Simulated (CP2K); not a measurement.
**C2H2F2 (vinylidene fluoride) at AM1**

What is the vertical ionisation energy of C2H2F2 (vinylidene fluoride) at AM1? 

The calculation is run with CP2K 2026.2.

**What was measured.**

NIST CCCBDB quotes, for the gas: dipole moment 1.38 D.

The runs below are set against these values where they give the same quantity.

### 1 Starting point

C2H2F2 has 6 atoms, charge 0, and is taken as a singlet. SMILES: `C=C(F)F`. The shape is that of a PBE0-D4/def2-TZVP optimisation.

Bond lengths: C1–C2 1.315 Å, C2–F3 1.313 Å, C2–F4 1.313 Å, C1–H5 1.079 Å, C1–H6 1.079 Å. Angles: C1–C2–F3 125.2°, C1–C2–F4 125.2°, F3–C2–F4 109.6°, C2–C1–H5 119.7°, C2–C1–H6 119.7°, H5–C1–H6 120.6°.

### 2 A single-point energy at AM1

The input, gas.inp:

```
&GLOBAL
  PROJECT_NAME gas
  RUN_TYPE ENERGY
  PRINT_LEVEL MEDIUM
&END GLOBAL
&FORCE_EVAL
  METHOD QUICKSTEP
  &DFT
    CHARGE 0
    MULTIPLICITY 1
    &QS
      METHOD AM1
      EPS_DEFAULT 1.0E-10
      &SE
        &COULOMB
          CUTOFF [angstrom] 50
          RC_RANGE [angstrom] 0
        &END COULOMB
        &EXCHANGE
          CUTOFF [angstrom] 50
          RC_RANGE [angstrom] 0
        &END EXCHANGE
      &END SE
    &END QS
    &POISSON
      PERIODIC NONE
      POISSON_SOLVER ANALYTIC
    &END POISSON
    &SCF
      SCF_GUESS ATOMIC
      EPS_SCF 1.0E-07
      MAX_SCF 80
      ADDED_MOS 2
      &DIAGONALIZATION
        ALGORITHM STANDARD
      &END DIAGONALIZATION
      &MIXING
        METHOD DIRECT_P_MIXING
        ALPHA 0.4
      &END MIXING
    &END SCF
    &PRINT
      &MOMENTS
        PERIODIC F
        REFERENCE COM
        MAX_MOMENT 1
      &END MOMENTS
      &MO ON
        ENERGIES T
        OCCUPATION_NUMBERS T
        NDIGITS 6
        &EACH
          QS_SCF 0
        &END EACH
        ADD_LAST NUMERIC
      &END MO
      &HIRSHFELD OFF
      &END HIRSHFELD
    &END PRINT
  &END DFT
  &SUBSYS
    &CELL
      ABC [angstrom] 11.7 12.7 13.1
      PERIODIC NONE
    &END CELL
    &COORD
      UNIT bohr
      C     -0.2190193     0.8900610    -1.0287669
      C      0.1984212    -0.7456859     0.7938739
      F     -0.8596364    -0.6871044     3.0379237
      F      1.7370363    -2.6873795     0.6481761
      H      0.7449300     0.6814352    -2.8126684
      H     -1.5223634     2.4279201    -0.7260328
    &END COORD
    &TOPOLOGY
      &CENTER_COORDINATES
      &END CENTER_COORDINATES
    &END TOPOLOGY
  &END SUBSYS
&END FORCE_EVAL
```

Command:

```sh
OMP_NUM_THREADS=1 cp2k.psmp gas.inp > gas.out
```

The program printed:

```text
CP2K| version string:                                       CP2K version 2026.2
[...]
 GLOBAL| Method name                                                        CP2K
[...]
 GLOBAL| Run type                                                         ENERGY
[...]
                             - Atoms:                                          6
[...]
                             - Spherical basis functions:                     18
[...]
 Number of electrons:                                                         24
[...]
     1 P_Mix/Diag. 0.40E+00    0.0     0.65945065       -41.0419269597 -4.10E+01
[...]
    17 DIIS/Diag.  0.47E-07    0.0     0.00000007       -46.0643083836 -5.68E-14
  *** SCF run converged in    17 steps ***
  Core-core repulsion energy [eV]:                           1537.52893171905635
  Core Hamiltonian energy [eV]:                             -2066.41997390828010
  Two-electron integral energy [eV]:                        -1449.16507064673260
  Electronic energy [eV]:                                   -2791.00250923164594
  Total energy [eV]:                                        -1253.47357751258983
  Atomic reference energy [eV]:                              1249.98359886118396
  Heat of formation [kcal/mol]:                               -80.48082599953280
[...]
 SE_DIPOLE| Moment [Debye]          0.20802088      -0.81482588       0.90799239
 SE_DIPOLE| Derivative [a.u.]       0.00000000       0.00000000       0.00000000
 ENERGY| Total FORCE_EVAL ( QS ) energy [hartree]            -46.064308383587722
[...]
```

It took 0.28 s on 1 thread of Arm Neoverse V1, shared host.

### 3 The doublet cation

The input, mol.inp:

```
&GLOBAL
  PROJECT_NAME mol
  RUN_TYPE ENERGY
  PRINT_LEVEL MEDIUM
&END

&FORCE_EVAL
  METHOD Quickstep
  &DFT
    CHARGE 1
    MULTIPLICITY 2
    UKS T
    &QS
      METHOD AM1
      EPS_DEFAULT 1.0E-10
      &SE
        &COULOMB
          CUTOFF [angstrom] 50
          RC_RANGE [angstrom] 0
        &END
        &EXCHANGE
          CUTOFF [angstrom] 50
          RC_RANGE [angstrom] 0
        &END
      &END
    &END
    &POISSON
      PERIODIC NONE
      POISSON_SOLVER ANALYTIC
    &END
    &SCF
      SCF_GUESS ATOMIC
      EPS_SCF 1.0E-07
      MAX_SCF 80
      ADDED_MOS 2
      &DIAGONALIZATION
        ALGORITHM STANDARD
      &END
      &MIXING
        METHOD DIRECT_P_MIXING
        ALPHA 0.4
      &END
    &END
    &PRINT
      &MOMENTS
        PERIODIC F
        REFERENCE COM
        MAX_MOMENT 1
      &END
      &MO ON
        ENERGIES T
        OCCUPATION_NUMBERS T
        NDIGITS 6
        &EACH
          QS_SCF 0
        &END
        ADD_LAST NUMERIC
      &END
      &HIRSHFELD OFF
      &END
    &END
  &END
  &SUBSYS
    &CELL
      ABC 11.7 12.7 13.1
      PERIODIC NONE
    &END
    &COORD
      UNIT bohr
      C     -0.2190193     0.8900610    -1.0287669
      C      0.1984212    -0.7456859     0.7938739
      F     -0.8596364    -0.6871044     3.0379237
      F      1.7370363    -2.6873795     0.6481761
      H      0.7449300     0.6814352    -2.8126684
      H     -1.5223634     2.4279201    -0.7260328
    &END
    &TOPOLOGY
      &CENTER_COORDINATES
      &END
    &END
  &END
&END
```

Command:

```sh
OMP_NUM_THREADS=1 cp2k.psmp -i mol.inp -o mol.out
```

The program printed:

```text
CP2K| version string:                                       CP2K version 2026.2
[...]
 GLOBAL| Method name                                                        CP2K
[...]
 GLOBAL| Run type                                                         ENERGY
[...]
                             - Atoms:                                          6
[...]
                             - Spherical basis functions:                     18
[...]
 Number of electrons:                                                         12
[...]
     1 P_Mix/Diag. 0.40E+00    0.0     0.32205851       -40.3829814109 -4.04E+01
[...]
    20 DIIS/Diag.  0.65E-07    0.0     0.00000007       -45.6911451658  1.42E-14
  *** SCF run converged in    20 steps ***
  Core-core repulsion energy [eV]:                           1537.52893171905635
  Core Hamiltonian energy [eV]:                             -2011.90897115969324
  Two-electron integral energy [eV]:                        -1537.87850102169409
  Electronic energy [eV]:                                   -2780.84822167054017
  Total energy [eV]:                                        -1243.31928995148405
  Atomic reference energy [eV]:                              1249.98359886118396
  Heat of formation [kcal/mol]:                               153.68262655493209
[...]
 SE_DIPOLE| Moment [Debye]          0.67294673      -2.63659569       2.93788136
 SE_DIPOLE| Derivative [a.u.]       0.00000000       0.00000000       0.00000000
 ENERGY| Total FORCE_EVAL ( QS ) energy [hartree]            -45.691145165772937
[...]
```

It took 0.32 s on 1 thread of Arm Neoverse V1, shared host.

### 4 Results

At AM1:

| quantity | value |
| --- | --- |
| singlet C2H2F2: total energy | -46.06431 Eh |
| singlet C2H2F2: dipole moment | 1.24 D |
| singlet C2H2F2: HOMO energy | -10.37 eV |
| singlet C2H2F2: LUMO energy | 0.49 eV |
| singlet C2H2F2: HOMO–LUMO gap | 10.86 eV |
| singlet C2H2F2: heat of formation | -80.5 kcal/mol |
| doublet cation: total energy | -45.69115 Eh |
| doublet cation: HOMO energy (highest over α and β) | -18.68 eV |
| doublet cation: LUMO energy (lowest over α and β) | -9.98 eV |
| doublet cation: heat of formation | 153.7 kcal/mol |
| vertical ionisation energy (to the doublet cation) | 10.154 eV |

What this shows: Removing an electron at fixed nuclei costs 10.15 eV (980 kJ/mol). Experiment gives 1.38 D for the dipole moment (NIST CCCBDB), so the computed value is 0.14 D (10 %) too low.
